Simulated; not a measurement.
# BaTiO₃: computed property card

BaTiO₃:
```xyz
5
Lattice="3.9555 0.0000 0.0000 0.0000 3.9555 0.0000 0.0000 0.0000 4.0460" Properties=species:S:1:pos:R:3 pbc="T T T"
Ba     1.9777     1.9777     2.3577
Ti     0.0000     0.0000     0.3962
O      0.0000     1.9777     0.2563
O      1.9777     0.0000     0.2563
O      0.0000     0.0000     2.2361
```

Space group P4mm (No. 99); conventional cell a = 3.955 Å, b = 3.955 Å, c = 4.046 Å, α = 90.00°, β = 90.00°, γ = 90.00°.

Method: PBEsol (plane waves, PAW). Structure relaxed to zero pressure with the same functional. Other levels are named where they apply.

### Cell and energy

Volume per atom: 12.66 Å³
Density: 6.12 g/cm³
Formation energy from the elements (no fitted shifts): -3.18 eV/atom

### Electronic structure

- Band gap: 1.85 eV (indirect)
- Valence-band maximum: at A
- Conduction-band minimum: at Γ
- Smallest direct gap on the standard path: 2.22 eV
- Electron effective mass: 0.40, 0.40, 7.5 mₑ (principal values)
- Electron effective mass with spin–orbit coupling: 0.40, 0.40, 7.4 mₑ (principal values)
- Hole effective mass: 0.80, 0.80, 22 mₑ (principal values)
- Hole effective mass with spin–orbit coupling: 0.80, 0.80, 21 mₑ (principal values)
- HSE06 gap on the PBEsol cell: 3.34 eV
- Gap with spin–orbit coupling: 1.85 eV

### Mechanics

Bulk modulus (Birch–Murnaghan fit): 122 GPa
Pressure derivative B′: 10.2

### Dielectric response

- Electronic dielectric constant ε∞ (DFPT): 6.44 (xx = yy), 5.73 (zz)
- Born charges (a third of the trace): Ba +2.79, Ti +6.60, O -3.24 to -2.91 e
- Largest static χ(2) component: 30 pm/V

Measured values beside these (the calculation is for a static lattice, so differences also hold thermal and zero-point effects unless the basis says static lattice):

```tsv
quantity	measured	PBEsol	basis and source
gap (eV)	3.26	1.85 (1.85 with spin–orbit coupling); HSE06 3.34	optical gap; temperature not stated; as given in Jiangang He, Cesare Franchini, Journal of Physics Condensed Matter (2017), arXiv:1706.08159
```

The cell was relaxed with PBEsol under the symmetry of its start. No spin polarisation was allowed. The references are the lowest solids computed at this level, not always the standard phases (solids in place of the gases). Spin–orbit coupling is left out wherever it is not named.

Potentials: the earlier of the program's two PAW sets. The files were generated under PBE; for other functionals the program regenerates the frozen cores, and for LDA and PBEsol the local potential too.
